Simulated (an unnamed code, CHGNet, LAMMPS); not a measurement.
**How well does each level of theory give the cohesive energy of bcc V?**

Reference value: 5.34 eV/atom (measured, finite-temperature (and zero-point) corrections as in the cited sets; as tabulated in Jana et al. (2018), arXiv:1807.00350).

| level (code) | value (eV/atom) | cell (Å³/atom) |
|---|---|---|
| ReaxFF V_O_C_H (LAMMPS) | 5.62 | 13.18 |
| CHGNet-r²SCAN | 3.94 | 13.22 |
| LDA (unnamed code) | ? | 12.53 |
| PBE (unnamed code) | 5.39 | 13.46 |
| PBE-D4 (unnamed code) | 5.72 | 13.18 |
| r²SCAN (unnamed code) | ? | 13.27 |
| r²SCAN-D4 (unnamed code) | ? | 13.18 |
| HSE06 (unnamed code) | 3.55 | 13.00 |
| r²SCANh (unnamed code) | 3.98 | 13.08 |

Task: Some entries are withheld; supply them.

Result: 
- LDA (unnamed code), value (eV/atom): 6.69
- r²SCAN (unnamed code), value (eV/atom): 4.67
- r²SCAN-D4 (unnamed code), value (eV/atom): 4.78

Errors against the reference: ReaxFF V_O_C_H +0.28 eV/atom, CHGNet-r²SCAN -1.40 eV/atom, LDA +1.35 eV/atom, PBE +0.05 eV/atom, PBE-D4 +0.38 eV/atom, r²SCAN -0.67 eV/atom, r²SCAN-D4 -0.56 eV/atom, HSE06 -1.79 eV/atom, r²SCANh -1.36 eV/atom.

Leaving aside CHGNet-r²SCAN (doubt noted below), PBE (doubt noted below), PBE-D4 (doubt noted below), HSE06 (doubt noted below), r²SCANh (doubt noted below): Closest of the ranked levels: ReaxFF V_O_C_H (+0.28 eV/atom). Among them LDA (+1.35 eV/atom) misses by most. Every ranked level misses the reference by more than 0.2 eV/atom.

Free atoms are spin-polarised, in the lowest state found; at levels without +SOC their spin–orbit coupling is left out. For r²SCAN and r²SCAN-D4 that is an atom started with five unpaired electrons, for the other density functionals with three, as in the real atom's ground state.  CHGNet-r²SCAN: free atoms can lie outside what these potentials were trained on. PBE, PBE-D4, HSE06, r²SCANh: the free atom's electronic state is in doubt. Each level is taken at its own relaxed cell. Cutoffs and k meshes differ between the levels. The unnamed code's density-functional and Hartree–Fock values are scalar-relativistic unless marked +SOC, with PAW data made under PBE.

Empirical potentials (ReaxFF V_O_C_H) are fitted to chosen data: where that held the value shown, agreement is built in, and what lay outside the fit can be far off. Machine-learned potentials (CHGNet-r²SCAN) are trained on DFT data: a solid inside that data is no test of them.

Differences are worked out from the printed values.
